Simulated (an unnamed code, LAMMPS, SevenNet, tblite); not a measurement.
## Ladder of methods for the equilibrium lattice constant a of zinc-blende GaAs

Reference value: 5.64 Å (measured, static lattice: zero-point anharmonic expansion removed; as tabulated in Mejia-Rodriguez and Trickey (2018), arXiv:1807.09216).

```json
[
 {"level (code)": "BOP GaAs.bop.table (LAMMPS)", "value (Å)": "5.664"},
 {"level (code)": "GFN1-xTB (tblite)", "value (Å)": "5.794"},
 {"level (code)": "SevenNet-l3i5", "value (Å)": "5.753"},
 {"level (code)": "LDA (unnamed code)", "value (Å)": "5.603"},
 {"level (code)": "PBE (unnamed code)", "value (Å)": "5.745"},
 {"level (code)": "rVV10 (unnamed code)", "value (Å)": "(withheld)"},
 {"level (code)": "r²SCAN (unnamed code)", "value (Å)": "5.667"},
 {"level (code)": "r²SCAN+rVV10 (unnamed code)", "value (Å)": "(withheld)"},
 {"level (code)": "HSE06 (unnamed code)", "value (Å)": "(withheld)"}
]
```

Question: What belongs in the gaps?

Answer: 
- rVV10 (unnamed code), value (Å): 5.779
- r²SCAN+rVV10 (unnamed code), value (Å): 5.647
- HSE06 (unnamed code), value (Å): 5.683

Errors against the reference: BOP GaAs.bop.table +0.43 %, GFN1-xTB +2.73 %, SevenNet-l3i5 +2.00 %, LDA -0.66 %, PBE +1.86 %, rVV10 +2.46 %, r²SCAN +0.48 %, r²SCAN+rVV10 +0.12 %, HSE06 +0.76 %.

Leaving aside BOP GaAs.bop.table (such potentials are often fitted to it): Closest of the ranked levels: r²SCAN+rVV10 (+0.12 %). Among them GFN1-xTB (+2.73 %) misses by most. Of the ranked levels only r²SCAN+rVV10 lands within 0.3 %.

GFN1-xTB: the method was fitted mainly to molecules. GFN1-xTB, rVV10: the gap of the solid is closed in this run. GFN1-xTB: the run uses a supercell at the zone centre in place of a k mesh. Cutoffs and k meshes differ between the levels. The unnamed code's density-functional and Hartree–Fock values are scalar-relativistic unless marked +SOC, with PAW data made under PBE.

Empirical potentials (BOP GaAs.bop.table) are fitted to chosen data: where that held the value shown, agreement is built in, and what lay outside the fit can be far off. Machine-learned potentials (SevenNet-l3i5) are trained on DFT data: a solid inside that data is no test of them.

Differences are worked out from the printed values.
